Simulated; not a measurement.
# AlH2+ (triplet): SPW92, PBE, r2SCAN over a scan of the distance Al1–H2, cc-pVTZ

Aim: run AlH2+ (triplet) with these functionals over a scan of the distance Al1–H2, and hold them against the top wave-function level at the same points.

Method: cc-pVTZ, all electrons in the functionals; program: unnamed code, Gaussian basis.

The runs, in order: SPW92, PBE, r2SCAN, at 1.382 Å; 1.570 Å; 1.722 Å; 1.887 Å; 2.118 Å; 2.373 Å; 2.798 Å; 3.231 Å; 3.875 Å; 4.586 Å; 5.942 Å.

19 further runs of the same task are left out: 4 for a known fault of the program, 9 that didn't finish, 6 set aside as unsound or not needed.

**1. The system**

The geometry derives from a PBE0/def2-TZVP stationary point (not a proven minimum). One bond is set to the value named and the two fragments are kept rigid.

3 atoms, charge 1, spin multiplicity 3.

Atoms are counted from 1 here; the program's logs count them from 0.

Bond lengths: Al1–H2 1.722 Å, Al1–H3 1.722 Å. Angles: H2–Al1–H3 63.0°.

No dispersion term is added.

The geometry shown and the zero of energy belong to the point 1.722 Å. The yardstick, FCI, and other wave-function levels (R restricted, U unrestricted, valence and pair active spaces) come from earlier runs.

**2. SPW92, 1.382 Å**

File in.yaml:

```yaml
crystal:
  periodic: [false, false, false]
  atoms:
    - {symbol: Al, position_ang: [0.000000, 0.006177, -0.092011]}
    - {symbol: H, position_ang: [0.000000, 0.728051, 1.086471]}
    - {symbol: H, position_ang: [0.000000, -0.893402, 1.376580]}
basis:
  gaussian: {orbitals: cc-pVTZ}
total_charge: 1
magnetization: {spin_polarized: true, initial_magnetization: 2}
hamiltonian: {xc: {name: SPW92}}
```

Run with:

```
dft run in.yaml --threads 1 --pin off --events-out ev --progress --plain --max-ram 2393MiB
```

Log:

```text
Functional definition: SPW92
  name "SPW92"
  cite "Dirac, Proc. Camb. Phil. Soc. 26, 376 (1930) doi:10.1017/S0305004100016108"
  cite "Slater, Phys. Rev. 81, 385 (1951) doi:10.1103/PhysRev.81.385"
  cite "Perdew & Wang, Phys. Rev. B 45, 13244 (1992) doi:10.1103/PhysRevB.45.13244"
  exchange = slater_x
  correlation = pw_c
393 factors; their error is unknown
mean field evaluation 1: about -6586.2541 eV, gradient 1.2e1 eV
mean field evaluation 2: about -6586.5395 eV, gradient 9.7e0 eV
mean field evaluation 4: about -6587.5939 eV, gradient 4.2e-1 eV
mean field evaluation 8: about -6587.5889 eV, gradient 8.1e-2 eV
mean field -6587.58887630 eV, -242.0894259760 hartree, gradient 1.9e-5 eV, S^2 2.001964; 0 other end points of the search recorded, 0 dependent functions left out
reference -6587.58890874 eV, -242.0894271680 hartree; 8, 6 occupied and 54, 56 virtual orbitals, 393 factors
Total energy: -6587.58890874 eV, -242.0894271680 hartree
```

It took 0.51 s on 1 thread of Intel Xeon Platinum 8259CL at 2.50GHz, shared host.

From the report: ⟨S²⟩ of the determinant 2.002 (pure triplet: 2.00).

**3. SPW92, 1.570 Å**

File in.yaml:

```yaml
crystal:
  periodic: [false, false, false]
  atoms:
    - {symbol: Al, position_ang: [0.000000, 0.002764, -0.097584]}
    - {symbol: H, position_ang: [0.000000, 0.822838, 1.241213]}
    - {symbol: H, position_ang: [0.000000, -0.896815, 1.371007]}
basis:
  gaussian: {orbitals: cc-pVTZ}
total_charge: 1
magnetization: {spin_polarized: true, initial_magnetization: 2}
hamiltonian: {xc: {name: SPW92}}
```

Same command.

Log, shortened:

```text
Functional definition: SPW92
  name "SPW92"
  cite "Dirac, Proc. Camb. Phil. Soc. 26, 376 (1930) doi:10.1017/S0305004100016108"
  cite "Slater, Phys. Rev. 81, 385 (1951) doi:10.1103/PhysRev.81.385"
  cite "Perdew & Wang, Phys. Rev. B 45, 13244 (1992) doi:10.1103/PhysRevB.45.13244"
[...]
393 factors; their error is unknown
[...]
mean field -6588.14975114 eV, -242.1100377462 hartree, gradient 1.1e-5 eV, S^2 2.002419; 0 other end points of the search recorded, 0 dependent functions left out
reference -6588.14978350 eV, -242.1100389354 hartree; 8, 6 occupied and 54, 56 virtual orbitals, 393 factors
Total energy: -6588.14978350 eV, -242.1100389354 hartree
```

Run time: 0.48 s. Hardware: 1 thread of Intel Xeon Platinum 8259CL at 2.50GHz, shared host.

From the report: ⟨S²⟩ of the determinant 2.002 (pure triplet: 2.00).

**4. SPW92, 1.722 Å**

File in.yaml:

```yaml
crystal:
  periodic: [false, false, false]
  atoms:
    - {symbol: Al, position_ang: [0.000000, 0.000000, -0.102095]}
    - {symbol: H, position_ang: [0.000000, 0.899579, 1.366496]}
    - {symbol: H, position_ang: [0.000000, -0.899579, 1.366496]}
basis:
  gaussian: {orbitals: cc-pVTZ}
total_charge: 1
magnetization: {spin_polarized: true, initial_magnetization: 2}
hamiltonian: {xc: {name: SPW92}}
```

Same command.

Log, shortened:

```text
Functional definition: SPW92
  name "SPW92"
  cite "Dirac, Proc. Camb. Phil. Soc. 26, 376 (1930) doi:10.1017/S0305004100016108"
  cite "Slater, Phys. Rev. 81, 385 (1951) doi:10.1103/PhysRev.81.385"
  cite "Perdew & Wang, Phys. Rev. B 45, 13244 (1992) doi:10.1103/PhysRevB.45.13244"
[...]
393 factors; their error is unknown
[...]
mean field -6588.25092164 eV, -242.1137556934 hartree, gradient 1.9e-5 eV, S^2 2.002976; 0 other end points of the search recorded, 0 dependent functions left out
reference -6588.25095416 eV, -242.1137568883 hartree; 8, 6 occupied and 54, 56 virtual orbitals, 393 factors
Total energy: -6588.25095416 eV, -242.1137568883 hartree
```

Run time: 0.45 s. Hardware: 1 thread of Intel Xeon Platinum 8259CL at 2.50GHz, shared host.

From the report: ⟨S²⟩ of the determinant 2.003 (pure triplet: 2.00).

**5. SPW92, 1.887 Å**

File in.yaml:

```yaml
crystal:
  periodic: [false, false, false]
  atoms:
    - {symbol: Al, position_ang: [0.000000, -0.002992, -0.106980]}
    - {symbol: H, position_ang: [0.000000, 0.982664, 1.502135]}
    - {symbol: H, position_ang: [0.000000, -0.902571, 1.361611]}
basis:
  gaussian: {orbitals: cc-pVTZ}
total_charge: 1
magnetization: {spin_polarized: true, initial_magnetization: 2}
hamiltonian: {xc: {name: SPW92}}
```

Launched as before.

Log, shortened:

```text
Functional definition: SPW92
  name "SPW92"
  cite "Dirac, Proc. Camb. Phil. Soc. 26, 376 (1930) doi:10.1017/S0305004100016108"
  cite "Slater, Phys. Rev. 81, 385 (1951) doi:10.1103/PhysRev.81.385"
  cite "Perdew & Wang, Phys. Rev. B 45, 13244 (1992) doi:10.1103/PhysRevB.45.13244"
[...]
393 factors; their error is unknown
[...]
mean field -6588.20433929 eV, -242.1120438236 hartree, gradient 2.7e-5 eV, S^2 2.003648; 0 other end points of the search recorded, 0 dependent functions left out
reference -6588.20437186 eV, -242.1120450206 hartree; 8, 6 occupied and 54, 56 virtual orbitals, 393 factors
Total energy: -6588.20437186 eV, -242.1120450206 hartree
```

Run time: 0.48 s. Hardware: 1 thread of Intel Xeon Platinum 8259CL at 2.50GHz, shared host.

From the report: ⟨S²⟩ of the determinant 2.004 (pure triplet: 2.00).

From 1.722 Å: +4.5 kJ/mol.

**6. SPW92, 2.118 Å**

File in.yaml:

```yaml
crystal:
  periodic: [false, false, false]
  atoms:
    - {symbol: Al, position_ang: [0.000000, -0.007186, -0.113827]}
    - {symbol: H, position_ang: [0.000000, 1.099131, 1.692270]}
    - {symbol: H, position_ang: [0.000000, -0.906765, 1.354764]}
basis:
  gaussian: {orbitals: cc-pVTZ}
total_charge: 1
magnetization: {spin_polarized: true, initial_magnetization: 2}
hamiltonian: {xc: {name: SPW92}}
```

Launched as before.

Log, shortened:

```text
Functional definition: SPW92
  name "SPW92"
  cite "Dirac, Proc. Camb. Phil. Soc. 26, 376 (1930) doi:10.1017/S0305004100016108"
  cite "Slater, Phys. Rev. 81, 385 (1951) doi:10.1103/PhysRev.81.385"
  cite "Perdew & Wang, Phys. Rev. B 45, 13244 (1992) doi:10.1103/PhysRevB.45.13244"
[...]
393 factors; their error is unknown
[...]
mean field -6588.05621894 eV, -242.1066005013 hartree, gradient 5.5e-5 eV, S^2 2.004174; 0 other end points of the search recorded, 0 dependent functions left out
reference -6588.05625203 eV, -242.1066017172 hartree; 8, 6 occupied and 54, 56 virtual orbitals, 393 factors
Total energy: -6588.05625203 eV, -242.1066017172 hartree
```

It took 0.45 s on 1 thread of Intel Xeon Platinum 8259CL at 2.50GHz, shared host.

From the report: ⟨S²⟩ of the determinant 2.004 (pure triplet: 2.00).

From 1.722 Å: +18.8 kJ/mol.

**7. SPW92, 2.373 Å**

File in.yaml:

```yaml
crystal:
  periodic: [false, false, false]
  atoms:
    - {symbol: Al, position_ang: [0.000000, -0.011816, -0.121385]}
    - {symbol: H, position_ang: [0.000000, 1.227698, 1.902160]}
    - {symbol: H, position_ang: [0.000000, -0.911395, 1.347206]}
basis:
  gaussian: {orbitals: cc-pVTZ}
total_charge: 1
magnetization: {spin_polarized: true, initial_magnetization: 2}
hamiltonian: {xc: {name: SPW92}}
```

Same command.

Log, shortened:

```text
Functional definition: SPW92
  name "SPW92"
  cite "Dirac, Proc. Camb. Phil. Soc. 26, 376 (1930) doi:10.1017/S0305004100016108"
  cite "Slater, Phys. Rev. 81, 385 (1951) doi:10.1103/PhysRev.81.385"
  cite "Perdew & Wang, Phys. Rev. B 45, 13244 (1992) doi:10.1103/PhysRevB.45.13244"
[...]
393 factors; their error is unknown
[...]
mean field -6587.90258430 eV, -242.1009545323 hartree, gradient 6.8e-5 eV, S^2 2.003999; 0 other end points of the search recorded, 0 dependent functions left out
reference -6587.90261747 eV, -242.1009557511 hartree; 8, 6 occupied and 54, 56 virtual orbitals, 393 factors
Total energy: -6587.90261747 eV, -242.1009557511 hartree
```

It took 0.45 s on 1 thread of Intel Xeon Platinum 8259CL at 2.50GHz, shared host.

From the report: ⟨S²⟩ of the determinant 2.004 (pure triplet: 2.00).

From 1.722 Å: +33.6 kJ/mol.

**8. SPW92, 2.798 Å**

File in.yaml:

```yaml
crystal:
  periodic: [false, false, false]
  atoms:
    - {symbol: Al, position_ang: [0.000000, -0.019532, -0.133983]}
    - {symbol: H, position_ang: [0.000000, 1.441976, 2.251976]}
    - {symbol: H, position_ang: [0.000000, -0.919111, 1.334608]}
basis:
  gaussian: {orbitals: cc-pVTZ}
total_charge: 1
magnetization: {spin_polarized: true, initial_magnetization: 2}
hamiltonian: {xc: {name: SPW92}}
```

The command is unchanged.

Log, shortened:

```text
Functional definition: SPW92
  name "SPW92"
  cite "Dirac, Proc. Camb. Phil. Soc. 26, 376 (1930) doi:10.1017/S0305004100016108"
  cite "Slater, Phys. Rev. 81, 385 (1951) doi:10.1103/PhysRev.81.385"
  cite "Perdew & Wang, Phys. Rev. B 45, 13244 (1992) doi:10.1103/PhysRevB.45.13244"
[...]
393 factors; their error is unknown
[...]
mean field -6587.72625779 eV, -242.0944746526 hartree, gradient 8.8e-5 eV, S^2 2.003600; 0 other end points of the search recorded, 0 dependent functions left out
reference -6587.72629184 eV, -242.0944759038 hartree; 8, 6 occupied and 54, 56 virtual orbitals, 393 factors
Total energy: -6587.72629184 eV, -242.0944759038 hartree
```

Run time: 0.42 s. Hardware: 1 thread of Intel Xeon Platinum 8259CL at 2.50GHz, shared host.

From the report: ⟨S²⟩ of the determinant 2.004 (pure triplet: 2.00).

From 1.722 Å: +50.6 kJ/mol.

**9. SPW92, 3.231 Å**

File in.yaml:

```yaml
crystal:
  periodic: [false, false, false]
  atoms:
    - {symbol: Al, position_ang: [0.000000, -0.027394, -0.146817]}
    - {symbol: H, position_ang: [0.000000, 1.660288, 2.608376]}
    - {symbol: H, position_ang: [0.000000, -0.926973, 1.321774]}
basis:
  gaussian: {orbitals: cc-pVTZ}
total_charge: 1
magnetization: {spin_polarized: true, initial_magnetization: 2}
hamiltonian: {xc: {name: SPW92}}
```

Same command.

Log, shortened:

```text
Functional definition: SPW92
  name "SPW92"
  cite "Dirac, Proc. Camb. Phil. Soc. 26, 376 (1930) doi:10.1017/S0305004100016108"
  cite "Slater, Phys. Rev. 81, 385 (1951) doi:10.1103/PhysRev.81.385"
  cite "Perdew & Wang, Phys. Rev. B 45, 13244 (1992) doi:10.1103/PhysRevB.45.13244"
[...]
393 factors; their error is unknown
[...]
mean field -6587.61030154 eV, -242.0902133389 hartree, gradient 9.0e-6 eV, S^2 2.003625; 0 other end points of the search recorded, 0 dependent functions left out
reference -6587.61033572 eV, -242.0902145952 hartree; 8, 6 occupied and 54, 56 virtual orbitals, 393 factors
Total energy: -6587.61033572 eV, -242.0902145952 hartree
```

It took 0.42 s on 1 thread of Intel Xeon Platinum 8259CL at 2.50GHz, shared host.

From the report: ⟨S²⟩ of the determinant 2.004 (pure triplet: 2.00).

From 1.722 Å: +61.8 kJ/mol.

**10. SPW92, 3.875 Å**

File in.yaml:

```yaml
crystal:
  periodic: [false, false, false]
  atoms:
    - {symbol: Al, position_ang: [0.000000, -0.039087, -0.165906]}
    - {symbol: H, position_ang: [0.000000, 1.984982, 3.138450]}
    - {symbol: H, position_ang: [0.000000, -0.938666, 1.302685]}
basis:
  gaussian: {orbitals: cc-pVTZ}
total_charge: 1
magnetization: {spin_polarized: true, initial_magnetization: 2}
hamiltonian: {xc: {name: SPW92}}
```

The command is unchanged.

Log, shortened:

```text
Functional definition: SPW92
  name "SPW92"
  cite "Dirac, Proc. Camb. Phil. Soc. 26, 376 (1930) doi:10.1017/S0305004100016108"
  cite "Slater, Phys. Rev. 81, 385 (1951) doi:10.1103/PhysRev.81.385"
  cite "Perdew & Wang, Phys. Rev. B 45, 13244 (1992) doi:10.1103/PhysRevB.45.13244"
[...]
393 factors; their error is unknown
[...]
mean field -6587.50765929 eV, -242.0864413059 hartree, gradient 3.2e-5 eV, S^2 2.003780; 0 other end points of the search recorded, 0 dependent functions left out
reference -6587.50769400 eV, -242.0864425814 hartree; 8, 6 occupied and 54, 56 virtual orbitals, 393 factors
Total energy: -6587.50769400 eV, -242.0864425814 hartree
```

Run time: 0.42 s. Hardware: 1 thread of Intel Xeon Platinum 8259CL at 2.50GHz, shared host.

From the report: ⟨S²⟩ of the determinant 2.004 (pure triplet: 2.00).

From 1.722 Å: +71.7 kJ/mol.

**11. SPW92, 4.586 Å**

File in.yaml:

```yaml
crystal:
  periodic: [false, false, false]
  atoms:
    - {symbol: Al, position_ang: [0.000000, -0.051996, -0.186981]}
    - {symbol: H, position_ang: [0.000000, 2.343457, 3.723672]}
    - {symbol: H, position_ang: [0.000000, -0.951575, 1.281610]}
basis:
  gaussian: {orbitals: cc-pVTZ}
total_charge: 1
magnetization: {spin_polarized: true, initial_magnetization: 2}
hamiltonian: {xc: {name: SPW92}}
```

The command is unchanged.

Log, shortened:

```text
Functional definition: SPW92
  name "SPW92"
  cite "Dirac, Proc. Camb. Phil. Soc. 26, 376 (1930) doi:10.1017/S0305004100016108"
  cite "Slater, Phys. Rev. 81, 385 (1951) doi:10.1103/PhysRev.81.385"
  cite "Perdew & Wang, Phys. Rev. B 45, 13244 (1992) doi:10.1103/PhysRevB.45.13244"
[...]
393 factors; their error is unknown
[...]
mean field -6587.45582292 eV, -242.0845363545 hartree, gradient 1.7e-5 eV, S^2 2.003877; 0 other end points of the search recorded, 0 dependent functions left out
reference -6587.45585927 eV, -242.0845376902 hartree; 8, 6 occupied and 54, 56 virtual orbitals, 393 factors
Total energy: -6587.45585927 eV, -242.0845376902 hartree
```

Run time: 0.45 s. Hardware: 1 thread of Intel Xeon Platinum 8259CL at 2.50GHz, shared host.

From the report: ⟨S²⟩ of the determinant 2.004 (pure triplet: 2.00).

From 1.722 Å: +76.7 kJ/mol.

**12. SPW92, 5.942 Å**

File in.yaml:

```yaml
crystal:
  periodic: [false, false, false]
  atoms:
    - {symbol: Al, position_ang: [0.000000, -0.076616, -0.227174]}
    - {symbol: H, position_ang: [0.000000, 3.027130, 4.839790]}
    - {symbol: H, position_ang: [0.000000, -0.976195, 1.241417]}
basis:
  gaussian: {orbitals: cc-pVTZ}
total_charge: 1
magnetization: {spin_polarized: true, initial_magnetization: 2}
hamiltonian: {xc: {name: SPW92}}
```

Same command.

Log, shortened:

```text
Functional definition: SPW92
  name "SPW92"
  cite "Dirac, Proc. Camb. Phil. Soc. 26, 376 (1930) doi:10.1017/S0305004100016108"
  cite "Slater, Phys. Rev. 81, 385 (1951) doi:10.1103/PhysRev.81.385"
  cite "Perdew & Wang, Phys. Rev. B 45, 13244 (1992) doi:10.1103/PhysRevB.45.13244"
[...]
393 factors; their error is unknown
[...]
mean field -6587.43014821 eV, -242.0835928263 hartree, gradient 3.7e-6 eV, S^2 2.003924; 3 other end points of the search recorded, 0 dependent functions left out
reference -6587.43018728 eV, -242.0835942620 hartree; 8, 6 occupied and 54, 56 virtual orbitals, 393 factors
Total energy: -6587.43018728 eV, -242.0835942620 hartree
```

Wall time 0.6 s (1 thread of Intel Xeon Platinum 8259CL at 2.50GHz, shared host).

From the report: ⟨S²⟩ of the determinant 2.004 (pure triplet: 2.00).

From 1.722 Å: +79.2 kJ/mol.

(Continued in part 2 of 3.)
